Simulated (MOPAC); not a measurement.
A run for MOPAC: PM6 on PH, 2S+1 = 3, a point of a bond scan (R = 2.857 Å).

```
PM6 1SCF PRECISE CHARGE=0 UHF MS=1 THREADS=1
HP

P     -0.00000000 1    -0.00000000 1    -0.08928315 1
H      0.00000000 1     0.00000000 1     2.76777773 1
```

The log:

```
*******************************************************************************
 **                                                                           **
 **                              MOPAC v23.2.5                                **
 **                                                                           **
 *******************************************************************************
 ** MOPAC's Digital Object Identifier: https://doi.org/10.5281/zenodo.6511958 **
 **                                                                           **
 ** Please cite the open-source release paper for use of this MOPAC version:  **
 ** J. E. Moussa and J. J. P. Stewart (2026)                                  **
 ** MOPAC: An open-source semiempirical molecular orbital program             **
 ** J. Open Source Softw., 11(119), 8025, https://doi.org/10.21105/joss.08025 **
 *******************************************************************************

                              PM6 CALCULATION RESULTS

 *******************************************************************************
 *  PM6        - The PM6 Hamiltonian to be used
 *  UHF        - UNRESTRICTED HARTREE-FOCK CALCULATION
 *
 *
 *
 *                 CHARGE ON SYSTEM = 0
 *
 *
 *
 *  MS=        - IN MECI, MAGNETIC COMPONENT OF SPIN =  1.0
 *  PRECISE    - TIGHTER CRITERIA TO BE USED
 *  1SCF       - DO 1 SCF AND THEN STOP
 *  THREADS=1  - MULTI-THREADING NOT USED
 *  T=         - A TIME OF 172800.0 SECONDS REQUESTED
 *  DUMP=N     - RESTART FILE WRITTEN EVERY 7200.0 SECONDS REQUESTED
 *******************************************************************************
PM6 1SCF PRECISE CHARGE=0 UHF MS=1 THREADS=1
 HP

   ATOM   CHEMICAL          X               Y               Z
  NUMBER   SYMBOL      (ANGSTROMS)     (ANGSTROMS)     (ANGSTROMS)

     1       P         -0.00000000  *  -0.00000000  *  -0.08928315  *
     2       H          0.00000000  *   0.00000000  *   2.76777773  *



          CARTESIAN COORDINATES

    NO.       ATOM           X           Y           Z

     1         P         -0.0000     -0.0000     -0.0893
     2         H          0.0000      0.0000      2.7678

 General Reference for PM6:
 "Optimization of Parameters for Semiempirical Methods V: Modification of NDDO Approximations
 and Application to 70 Elements", J. J. P. Stewart, J. Mol. Mod., 13, 1173-1213 (2007)
 URL: https://link.springer.com/article/10.1007/s00894-007-0233-4

           Empirical Formula: H P  =     2 atoms



      MOLECULAR POINT GROUP   :   C*v


          UHF CALCULATION, NO. OF ALPHA ELECTRONS =    4
                           NO. OF BETA  ELECTRONS =    2

 -------------------------------------------------------------------------------
 PM6 1SCF PRECISE CHARGE=0 UHF MS=1 THREADS=1
 HP



     1SCF WAS SPECIFIED, SO BFGS WAS NOT USED
     SCF FIELD WAS ACHIEVED


                              PM6 CALCULATION
                                                       MOPAC v23.2.5 Linux




          FINAL HEAT OF FORMATION =        127.58780 KCAL/MOL =     533.82735 KJ/MOL


          COSMO AREA              =         69.43 SQUARE ANGSTROMS
          COSMO VOLUME            =         48.65 CUBIC ANGSTROMS

          IONIZATION POTENTIAL    =          9.700764 EV
          ALPHA SOMO LUMO (EV)    =         -9.701  3.097
          BETA  SOMO LUMO (EV)    =        -11.261 -0.118
          NO. OF ALPHA ELECTRONS  =          4
          NO. OF BETA  ELECTRONS  =          2
          MOLECULAR WEIGHT        =         31.9817         POINT GROUP:  C*v

          MOLECULAR DIMENSIONS (Angstroms)

            Atom       Atom       Distance
            H     2    P     1     2.85706
            H     2    P     1     0.00000
            P     1    H     2     0.00000


          SCF CALCULATIONS        =          1





   ATOM   CHEMICAL          X               Y               Z
  NUMBER   SYMBOL      (ANGSTROMS)     (ANGSTROMS)     (ANGSTROMS)

     1       P         -0.00000000  *  -0.00000000  *  -0.08928315  *
     2       H          0.00000000  *   0.00000000  *   2.76777773  *

                             CARTESIAN COORDINATES

   1    P       -0.000000000    -0.000000000    -0.089283150
   2    H        0.000000000     0.000000000     2.767777730


           Empirical Formula: H P  =     2 atoms



      MOLECULAR POINT GROUP   :   C*v


          ALPHA EIGENVALUES
 -17.11145  -9.72831  -9.70076  -9.70076   3.09651 141.77541 141.77541 141.78168
 141.78168 141.83268


           BETA EIGENVALUES
 -14.55073 -11.26143  -0.11824  -0.11824  -0.08446 143.48352 143.48352 143.48437
 143.48437 143.51506


              NET ATOMIC CHARGES AND DIPOLE CONTRIBUTIONS

  ATOM NO.   TYPE          CHARGE      No. of ELECS.   s-Pop       p-Pop       d-Pop
    1          P          -0.003384        5.0034     1.99943     3.00366     0.00030
    2          H           0.003384        0.9966     0.99662
 DIPOLE           X         Y         Z       TOTAL
 POINT-CHG.     0.000     0.000     0.046     0.046
 HYBRID         0.000     0.000     0.018     0.018
 SUM            0.000     0.000     0.065     0.065


          ATOMIC ORBITAL ELECTRON POPULATIONS

     Atom    s        px        py        pz      x^2-y^2     xz        z^2       yz        xy
    1  P   1.99943   1.00000   1.00000   1.00366   0.00000   0.00000   0.00030   0.00000   0.00000
    2  H   0.99662


                    (SZ)    =    1.000000
                    (S**2)  =    2.967535


          ATOMIC ORBITAL SPIN POPULATIONS

    Atom   Total    s     px     py     pz   x^2-y^2  xz     z^2    yz     xy
         Atomic
    1  P  2.9826 -0.001  1.000  1.000  0.983  0.000  0.000 -0.000  0.000  0.000
    2  H -0.9826 -0.983

 **********************
 *                    *
 * JOB ENDED NORMALLY *
 *                    *
 **********************




 == MOPAC DONE ==
```

The run finished. Its determinant has ⟨S²⟩ = 2.97, a mixture of spin states.

Cost: very roughly 0.020 core-seconds.
